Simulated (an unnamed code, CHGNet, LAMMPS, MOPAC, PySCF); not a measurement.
## 3C-SiC, equilibrium lattice constant a

Reference value: 4.346 Å (measured, static lattice: zero-point anharmonic expansion removed, our sources range from 4.341 to 4.348; as tabulated in Mejia-Rodriguez and Trickey (2018), arXiv:1807.09216).

Q: What do Tersoff SiC_Erhart-Albe.tersoff, AM1 semi-empirical Hartree-Fock (MOPAC), CHGNet 0.3.0, LDA, PBE, PBEsol-D3(BJ), r²SCAN, r²SCAN+rVV10, LC-ωPBE, Hartree–Fock, MP2, CCSD(T) give, and how far is each from the reference?

A: 
| level (code) | value (Å) | error (%) |
|---|---|---|
| Tersoff SiC_Erhart-Albe.tersoff (LAMMPS) | 4.359 | +0.30 |
| AM1 semi-empirical Hartree-Fock (MOPAC) | 4.413 | +1.54 |
| CHGNet 0.3.0 | 4.378 | +0.74 |
| LDA (unnamed code) | 4.329 | -0.39 |
| PBE (unnamed code) | 4.380 | +0.78 |
| PBEsol-D3(BJ) (unnamed code) | 4.332 | -0.32 |
| r²SCAN (unnamed code) | 4.356 | +0.23 |
| r²SCAN+rVV10 (unnamed code) | 4.352 | +0.14 |
| LC-ωPBE (unnamed code) | 4.323 | -0.53 |
| Hartree–Fock (unnamed code) | 4.366 | +0.46 |
| MP2 (PySCF) | 4.346 ± 0.02 | 0.00 |
| CCSD(T) (PySCF) | 4.360 ± 0.02 | +0.32 |

Once the reference is moved by up to 0.12 % (a margin picked here for doubts on the reference and the settings) and values within 0.10 % count as equal, the nearest can be MP2 (0.00 %), r²SCAN+rVV10 (+0.14 %), r²SCAN (+0.23 %) or PBEsol-D3(BJ) (-0.32 %). This leaves out the bars of ±0.02 Å on MP2 and CCSD(T), which both cover the reference: CCSD(T) can be the nearest too, and MP2's first place isn't settled. Farthest off among them: AM1 semi-empirical Hartree-Fock (MOPAC) (+1.54 %). Within 1 %: Tersoff SiC_Erhart-Albe.tersoff, CHGNet 0.3.0, LDA, PBE, PBEsol-D3(BJ), r²SCAN, r²SCAN+rVV10, LC-ωPBE, Hartree–Fock, MP2, CCSD(T).

A ± on a computed value is a rough bar: the spread of its extrapolation, a floor set from checks against published values, or a statistical error. AM1 semi-empirical Hartree-Fock (MOPAC): the method was fitted mainly to molecules. AM1 semi-empirical Hartree-Fock (MOPAC): the run uses a supercell at the zone centre in place of a k mesh. Cutoffs and k meshes differ between the levels. The unnamed code's density-functional and Hartree–Fock values are scalar-relativistic unless marked +SOC, with PAW data made under PBE.

Empirical potentials (Tersoff SiC_Erhart-Albe.tersoff) are fitted to chosen data: where that held the value shown, agreement is built in, and what lay outside the fit can be far off. Machine-learned potentials (CHGNet 0.3.0) are trained on DFT data: a solid inside that data is no test of them.

Differences are worked out from the printed values.

The unnamed code is a quantum-chemistry and plane-wave program.
